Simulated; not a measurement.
In r²SCAN in a plane-wave PAW code, CsPbI$_{3}$ in the cubic perovskite structure (Pm-3m) relaxes to a = 6.333 Å. Cs has 12 nearest neighbours from 4.48 Å (cuboctahedral); Pb has 6 nearest neighbours from 3.17 Å (octahedral). Its formation energy from the elements is -1.17 eV/atom, with no fitted shifts.

It is gapped at this level: 1.70 eV (direct). The valence maximum lies at R and the conduction minimum at R. HSE06 on the same cell gives 1.85 eV. Gap from r²SCAN with spin–orbit coupling: 0.39 eV. The hole mass is 0.15 mₑ (isotropic).

The bulk modulus is 16.6 GPa. The relaxed-ion elastic constants in GPa are C11 = 39.7, C12 = 5.1, C44 = 4.3. The elastic constants imply a Debye temperature near 116 K. Without the LO–TO term the highest mode at Γ lies at 74 cm⁻¹. Bader charges are Cs +0.89, Pb +1.00, I -0.63 e.

Measured, for comparison: a (Å) 6.289 [high temperature; as given in Mikhail O. Nestoklon, Erik Kirstein, Dmitri R. Yakovlev et al., Nano Letters (2023), arXiv:2305.10586] against 6.333. The calculation is for a static lattice.

This is a known high-temperature phase of the composition, computed here at zero pressure and temperature. The cell was relaxed with r²SCAN under the symmetry of its start; of distortions, only those at the zone centre were tested. The references are the lowest solids computed at this level, not always the standard phases. Spin–orbit coupling is left out wherever it is not named.

Potentials: the later of the program's two PAW sets.
